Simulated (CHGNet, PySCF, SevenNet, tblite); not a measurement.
**How well does each level of theory give the lattice parameter a of zinc-blende BP?**

Reference value: 4.525 Å (measured, static lattice: zero-point anharmonic expansion removed; as tabulated in Mejia-Rodriguez and Trickey (2018), arXiv:1807.09216).

| level (code) | value (Å) | error (%) |
|---|---|---|
| GFN1-xTB (tblite) | 4.574 | +1.08 |
| GFN2-xTB (tblite) | 4.566 | +0.91 |
| CHGNet-r²SCAN | 4.532 | +0.15 |
| SevenNet-0 | 4.532 | +0.15 |
| PBE (PySCF) | 4.548 ± 0.02 | +0.51 |
| PBE0 (PySCF) | 4.522 ± 0.02 | -0.07 |
| Hartree–Fock (PySCF) | 4.584 ± 0.02 | +1.30 |
| MP2 (PySCF) | 4.499 ± 0.02 | -0.57 |

Once the reference is moved by up to 0.10 % (a margin picked here for doubts on the reference and the settings) and values within 0.10 % count as equal, the nearest by central values can be PBE0 (-0.07 %), CHGNet-r²SCAN (+0.15 %) or SevenNet-0 (+0.15 %). The bars of ±0.02 Å are wide enough that PBE or MP2 could be as near. By central values Hartree–Fock (+1.30 %) misses by most, but its bar leaves its order with GFN1-xTB and GFN2-xTB open. Within 2 %: GFN1-xTB, GFN2-xTB, CHGNet-r²SCAN, SevenNet-0, PBE, PBE0, Hartree–Fock, MP2.

A ± on a computed value is a rough bar: the spread of its extrapolation, a floor set from checks against published values, or a statistical error. GFN1-xTB, GFN2-xTB: the method was fitted mainly to molecules. GFN1-xTB, GFN2-xTB: the run uses a supercell at the zone centre in place of a k mesh.

Machine-learned potentials (CHGNet-r²SCAN, SevenNet-0) are trained on DFT data: a solid inside that data is no test of them.

Differences are worked out from the printed values.
